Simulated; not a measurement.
System: rock-salt SrSe. Method: r²SCAN+rVV10 (PAW).

Settings: plane-wave cutoff 560 eV, 10×10×10 k mesh, Fermi–Dirac smearing 0.01 eV, scalar-relativistic PAW data made under PBE.

Computed at the level's own relaxed cell.

Task: Estimate the smallest direct gap on the k points sampled, equilibrium lattice constant a, bulk modulus and direct gap at Γ that the calculation returns.

Result: 
- smallest direct gap on the k points sampled = 3.18 eV
- equilibrium lattice constant a = 6.242 Å
- bulk modulus = 46.7 GPa
- direct gap at Γ = 3.67 eV

Measured, for comparison: lattice constant a 6.234 Å (room temperature, not corrected to a static lattice; as tabulated in Lucero et al. (2012), arXiv:1111.4515). Computed (rounded) less measured: lattice constant a +0.1 %.

Spin–orbit coupling is not included.

Static lattice: no zero-point or thermal effects.

Cost on a shared machine: around 60 core-seconds (rough).
